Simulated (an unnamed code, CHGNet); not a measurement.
## Anti-La2O3-type Mg₃Sb₂: properties by level of theory

Reference values: lattice constant a 4.562 Å (measured, 299 K, no zero-point or thermal correction; as tabulated in arXiv:1807.00599); lattice parameter c 7.229 Å (measured, 299 K, not corrected to a static lattice; as tabulated in arXiv:1807.00599).

```csv
level (code),lattice parameter a (Å),c axis length (Å)
CHGNet 0.3.0 (CHGNet),4.611,(withheld)
CHGNet-r²SCAN (CHGNet),(withheld),7.375
PBE+SOC (unnamed code),4.596,7.273
PBEsol (unnamed code),(withheld),(withheld)
PBE-D3(BJ) (unnamed code),(withheld),7.141
PBE-D4 (unnamed code),4.536,7.168
```

### Question
Some entries are withheld; supply them.

### Answer

- CHGNet 0.3.0 (CHGNet), c axis length (Å): 7.338
- CHGNet-r²SCAN (CHGNet), lattice parameter a (Å): 4.567
- PBEsol (unnamed code), lattice parameter a (Å): 4.550
- PBEsol (unnamed code), c axis length (Å): 7.183
- PBE-D3(BJ) (unnamed code), lattice parameter a (Å): 4.520

Differences from the reference values (errors of the level alone only where the reference is corrected to a static lattice):

```csv
level,lattice constant a (%),lattice parameter c (%)
CHGNet 0.3.0,+1.07,+1.51
CHGNet-r²SCAN,+0.11,+2.02
PBE+SOC,+0.75,+0.61
PBEsol,-0.26,-0.64
PBE-D3(BJ),-0.92,-1.22
PBE-D4,-0.57,-0.84
```

Nearest: lattice constant a, not ranked (reference at room or unstated temperature); lattice parameter c, not ranked (reference at room or unstated temperature).

Machine-learned potentials (CHGNet 0.3.0, CHGNet-r²SCAN) are trained on DFT data, which may include these solids.

The unnamed code's density-functional and Hartree–Fock values are scalar-relativistic unless marked +SOC, with PAW data made under PBE.

Differences are worked out from the printed values.
